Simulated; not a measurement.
# AlSiH₃+ (doublet): from Hartree-Fock to the top rungs, cc-pVDZ, part 2 of 2

Gaussian basis; cc-pVDZ, core rule «outside noble gas», up to 10 orbitals frozen.

### 9 CASSCF and MRCISD+Q, 9 electrons in 11 orbitals

in.yaml

```yaml
crystal:
  periodic: [false, false, false]
  atoms:
    - {symbol: Si, position_ang: [-0.006834, 0.000000, 1.147946]}
    - {symbol: Al, position_ang: [-0.074061, 0.000000, -1.113916]}
    - {symbol: H, position_ang: [0.828756, 1.024945, 0.213016]}
    - {symbol: H, position_ang: [0.828757, -1.024944, 0.213016]}
    - {symbol: H, position_ang: [0.515433, 0.000000, -2.594301]}
basis:
  gaussian: {orbitals: cc-pVDZ}
total_charge: 1
magnetization: {spin_polarized: false, initial_magnetization: 1}
correlation: {method: fic_mrcisd_q, electrons: outside_noble_gas, active_space: {window: {electrons: 9, orbitals: 11}, shells: [{species: Al, l: s, shell: 3}, {species: Al, l: p, shell: 3}, {species: H, l: s, shell: 1}, {species: Si, l: s, shell: 3}, {species: Si, l: p, shell: 3}]}}
```

On the command line:

```bash
$ dft run in.yaml --threads 2 --pin off --events-out ev --progress --plain --max-ram 24576MiB --backend cuda --devices 0, --max-vram 18GiB
```

What it wrote (excerpt; [...] marks lines left out):

```text
Functional definition: HF
  name "HF"
  cite "Fock, Z. Phys. 61, 126 (1930) doi:10.1007/BF01340294"
  parent pbe
[...]
999 factors; integrals over basis functions are off by at most 2.1e-7 eV
[...]
mean field -14482.89879368 eV, -532.2367138063 hartree, gradient 1.8e-6 eV, S^2 0.750000; 1 other end points of the search recorded, 0 dependent functions left out
reference -14482.89879368 eV, -532.2367138063 hartree; 15, 14 occupied and 36, 37 virtual orbitals, 999 factors
state -14485.45551172 eV, -532.3306714615 hartree
contracted CI cycle   1: correlation 0.00000000 eV, 0.0000000000 hartree, residual 1.12e1 eV
contracted CI cycle   2: correlation -2.25746363 eV, -0.0829602582 hartree, residual 2.46e0 eV
contracted CI cycle   3: correlation -2.36568627 eV, -0.0869373670 hartree, residual 5.77e-1 eV
contracted CI cycle   4: correlation -2.37147257 eV, -0.0871500096 hartree, residual 1.49e-1 eV
contracted CI cycle   5: correlation -2.37183388 eV, -0.0871632875 hartree, residual 3.61e-2 eV
contracted CI cycle   6: correlation -2.37185518 eV, -0.0871640703 hartree, residual 9.06e-3 eV
contracted CI cycle   7: correlation -2.37185649 eV, -0.0871641184 hartree, residual 2.19e-3 eV
contracted CI cycle   8: correlation -2.37185657 eV, -0.0871641213 hartree, residual 5.42e-4 eV
state -14485.45551172 eV, -532.3306714615 hartree; corrected -14487.95560072 eV, -532.4225480373 hartree
Total energy: -14487.95560072 eV, -532.4225480373 hartree
Checks for a lower state left out: starts, orbital_swaps
```

Wall time 8 s (1 × H100 (card shared with other runs) with 2 threads of AMD EPYC 7R13, shared host); peak host memory 0.98 GiB.

From the report: 76,384 determinants; active occupations 1.98, 1.96, 1.96, 1.93, 1.00, 0.05, 0.04, 0.03, 0.02, 0.02, 0.02.

### 10 CASSCF and MRCISD+Q(relaxed), 9 electrons in 11 orbitals

in.yaml

```yaml
crystal:
  periodic: [false, false, false]
  atoms:
    - {symbol: Si, position_ang: [-0.006834, 0.000000, 1.147946]}
    - {symbol: Al, position_ang: [-0.074061, 0.000000, -1.113916]}
    - {symbol: H, position_ang: [0.828756, 1.024945, 0.213016]}
    - {symbol: H, position_ang: [0.828757, -1.024944, 0.213016]}
    - {symbol: H, position_ang: [0.515433, 0.000000, -2.594301]}
basis:
  gaussian: {orbitals: cc-pVDZ}
total_charge: 1
magnetization: {spin_polarized: false, initial_magnetization: 1}
correlation: {method: fic_mrcisd_q_relaxed, electrons: outside_noble_gas, active_space: {window: {electrons: 9, orbitals: 11}, shells: [{species: Al, l: s, shell: 3}, {species: Al, l: p, shell: 3}, {species: H, l: s, shell: 1}, {species: Si, l: s, shell: 3}, {species: Si, l: p, shell: 3}]}}
```

Same command.

What it wrote (excerpt; [...] marks lines left out):

```text
Functional definition: HF
  name "HF"
  cite "Fock, Z. Phys. 61, 126 (1930) doi:10.1007/BF01340294"
  parent pbe
[...]
999 factors; integrals over basis functions are off by at most 2.1e-7 eV
[...]
mean field -14482.89879368 eV, -532.2367138063 hartree, gradient 1.8e-6 eV, S^2 0.750000; 1 other end points of the search recorded, 0 dependent functions left out
reference -14482.89879368 eV, -532.2367138063 hartree; 15, 14 occupied and 36, 37 virtual orbitals, 999 factors
state -14485.45551172 eV, -532.3306714615 hartree
contracted CI cycle   1: correlation -0.00000000 eV, -0.0000000000 hartree, residual 1.12e1 eV
contracted CI cycle   2: correlation -2.25746363 eV, -0.0829602582 hartree, residual 2.62e0 eV
contracted CI cycle   3: correlation -2.38360425 eV, -0.0875958406 hartree, residual 8.29e-1 eV
contracted CI cycle   4: correlation -2.39589019 eV, -0.0880473406 hartree, residual 3.28e-1 eV
contracted CI cycle   5: correlation -2.39797281 eV, -0.0881238752 hartree, residual 1.38e-1 eV
contracted CI cycle   6: correlation -2.39836580 eV, -0.0881383175 hartree, residual 6.43e-2 eV
contracted CI cycle   7: correlation -2.39846329 eV, -0.0881419002 hartree, residual 3.77e-2 eV
contracted CI cycle   8: correlation -2.39849353 eV, -0.0881430113 hartree, residual 2.18e-2 eV
contracted CI cycle   9: correlation -2.39850384 eV, -0.0881433905 hartree, residual 1.18e-2 eV
contracted CI cycle  10: correlation -2.39850682 eV, -0.0881435000 hartree, residual 6.28e-3 eV
contracted CI cycle  11: correlation -2.39850762 eV, -0.0881435293 hartree, residual 3.26e-3 eV
contracted CI cycle  12: correlation -2.39850785 eV, -0.0881435376 hartree, residual 1.84e-3 eV
contracted CI cycle  13: correlation -2.39850793 eV, -0.0881435405 hartree, residual 1.04e-3 eV
state -14485.45551172 eV, -532.3306714615 hartree; corrected -14487.98717259 eV, -532.4237082822 hartree
Total energy: -14487.98717259 eV, -532.4237082822 hartree
Checks for a lower state left out: starts, orbital_swaps
```

It took 11 s on 1 × H100 (card shared with other runs) with 2 threads of AMD EPYC 7R13, shared host; peak host memory 0.98 GiB.

From the report: 76,384 determinants; active occupations 1.98, 1.96, 1.96, 1.93, 1.00, 0.05, 0.04, 0.03, 0.02, 0.02, 0.02.

### 11 CASSCF and NEVPT2, 9 electrons in 11 orbitals

in.yaml

```yaml
crystal:
  periodic: [false, false, false]
  atoms:
    - {symbol: Si, position_ang: [-0.006834, 0.000000, 1.147946]}
    - {symbol: Al, position_ang: [-0.074061, 0.000000, -1.113916]}
    - {symbol: H, position_ang: [0.828756, 1.024945, 0.213016]}
    - {symbol: H, position_ang: [0.828757, -1.024944, 0.213016]}
    - {symbol: H, position_ang: [0.515433, 0.000000, -2.594301]}
basis:
  gaussian: {orbitals: cc-pVDZ}
total_charge: 1
magnetization: {spin_polarized: false, initial_magnetization: 1}
correlation: {method: sc_nevpt2, electrons: outside_noble_gas, active_space: {window: {electrons: 9, orbitals: 11}, shells: [{species: Al, l: s, shell: 3}, {species: Al, l: p, shell: 3}, {species: H, l: s, shell: 1}, {species: Si, l: s, shell: 3}, {species: Si, l: p, shell: 3}]}}
```

Launched as before.

What it wrote:

```text
Functional definition: HF
  name "HF"
  cite "Fock, Z. Phys. 61, 126 (1930) doi:10.1007/BF01340294"
  parent pbe
  exchange = exact_x
  correlation = 0
999 factors; integrals over basis functions are off by at most 2.1e-7 eV
mean field evaluation 1: about -14481.8259 eV, gradient 1.1e1 eV
mean field evaluation 2: about -14481.8328 eV, gradient 1.1e1 eV
mean field evaluation 4: about -14482.8501 eV, gradient 1.4e0 eV
mean field evaluation 8: about -14482.8987 eV, gradient 4.9e-2 eV
mean field evaluation 16: about -14482.4349 eV, gradient 2.4e0 eV
mean field -14482.89879368 eV, -532.2367138063 hartree, gradient 1.8e-6 eV, S^2 0.750000; 1 other end points of the search recorded, 0 dependent functions left out
reference -14482.89879368 eV, -532.2367138063 hartree; 15, 14 occupied and 36, 37 virtual orbitals, 999 factors
state -14485.45551172 eV, -532.3306714615 hartree
state -14485.45551172 eV, -532.3306714615 hartree; corrected -14487.26817444 eV, -532.3972855876 hartree
Total energy: -14487.26817444 eV, -532.3972855876 hartree
Checks for a lower state left out: starts, orbital_swaps
```

Run time: 4.2 s. Hardware: 1 × H100 (card shared with other runs) with 2 threads of AMD EPYC 7R13, shared host; peak host memory 0.79 GiB.

From the report: 76,384 determinants; active occupations 1.98, 1.96, 1.96, 1.93, 1.00, 0.05, 0.04, 0.03, 0.02, 0.02, 0.02.

### 12 How many determinants matter

Natural occupations of the CASSCF valence state about the gap (report; correlated orbitals 1 to 10): 1.979, 1.962, 1.957, 1.928, 1.002, 0.048, 0.036, 0.035, 0.020, 0.018. The count of effectively unpaired electrons, Σ n²(2 − n)², is 1.06; a single determinant of this spin has 1.

### 13 All levels against the top one

The yardstick is UCCSDT(Q), where the cluster series has nearly closed. Rows without a time come out of other runs: HF, MP2 and CCSD of CCSD(T), CCSDT of CCSDT(Q), CASSCF and MRCISD of the multireference runs. The times of RCCSD(T), UCCSD(T) include forces.

Differences are taken before rounding.

| method | energy from the lowest RHF (kcal/mol) | from UCCSDT(Q) (kcal/mol) | time |
| --- | --- | --- | --- |
| RHF | 0.00 | +116.91 |  |
| UHF | -2.74 | +114.17 |  |
| RMP2 | -88.40 | +28.51 |  |
| UMP2 | -88.05 | +28.86 |  |
| CISD | -103.91 | +13.00 | 1.7 s |
| RCCSD | -112.36 | +4.55 |  |
| UCCSD | -112.42 | +4.49 |  |
| RCCSD(T) | -115.88 | +1.03 | 3.4 s |
| UCCSD(T) | -115.87 | +1.04 | 4.3 s |
| BCCD(T) | -115.90 | +1.00 | 2.3 s |
| RCCSDT | -116.73 | +0.18 |  |
| UCCSDT | -116.74 | +0.17 |  |
| RCCSDT(Q) | -116.90 | +0.01 | 22 s |
| UCCSDT(Q) | -116.91 | 0 | 20 s |
| CASSCF valence | -58.96 | +57.95 |  |
| NEVPT2 valence | -100.76 | +16.15 | 4.2 s (GPU) |
| MRCISD valence | -113.66 | +3.25 |  |
| MRCISD+Q valence | -116.61 | +0.30 | 8 s (GPU) |
| MRCISD+Q(relaxed) valence | -117.34 | -0.43 | 11 s (GPU) |

Some runs used a GPU and others CPU threads alone; cost is compared among the CPU runs only.

Among the levels timed on like hardware and quicker than the yardstick, those that no quicker one beats, quickest first: CISD (1.7 s, +13.00 kcal/mol); BCCD(T) (2.3 s, +1.00 kcal/mol).

### 14 Outcome

The summary covers parts 1 to 2.

```
                                quantity                                                                   value
          UCCSDT(Q) below the RHF energy                                                              -5.0697 eV
                     RMP2 from UCCSDT(Q)                                                         +28.51 kcal/mol
                     UMP2 from UCCSDT(Q)                                                         +28.86 kcal/mol
                    RCCSD from UCCSDT(Q)                                                          +4.55 kcal/mol
                 RCCSD(T) from UCCSDT(Q)                                                          +1.03 kcal/mol
                 UCCSD(T) from UCCSDT(Q)                                                          +1.04 kcal/mol
                RCCSDT(Q) from UCCSDT(Q)                                                          +0.01 kcal/mol
           NEVPT2 valence from UCCSDT(Q)                                                         +16.15 kcal/mol
         MRCISD+Q valence from UCCSDT(Q)                                                          +0.30 kcal/mol
MRCISD+Q(relaxed) valence from UCCSDT(Q)                                                          -0.43 kcal/mol
       levels within 1 kcal/mol (43 meV)  RCCSDT, UCCSDT, RCCSDT(Q), MRCISD+Q valence, MRCISD+Q(relaxed) valence
                           T1 diagnostic                                                                   0.034
          effectively unpaired electrons                                                                    1.06
```

In words: RCCSD(T) misses by +1.03 kcal/mol, 0.9 % of the correlation energy. One determinant dominates. Of the multireference levels listed MRCISD+Q valence comes nearest in total energy (+0.30 kcal/mol), which doesn't show that its space is the better one. These misses are within one basis, not against nature; the frozen cores of restricted and unrestricted runs differ, which can shift their rows.

For cost: BCCD(T) gets within 1.00 kcal/mol in 2.3 s, where UCCSDT(Q) took 20 s; the quickest level in the cost chart, CISD, takes 1.7 s and misses by 13.00 kcal/mol.
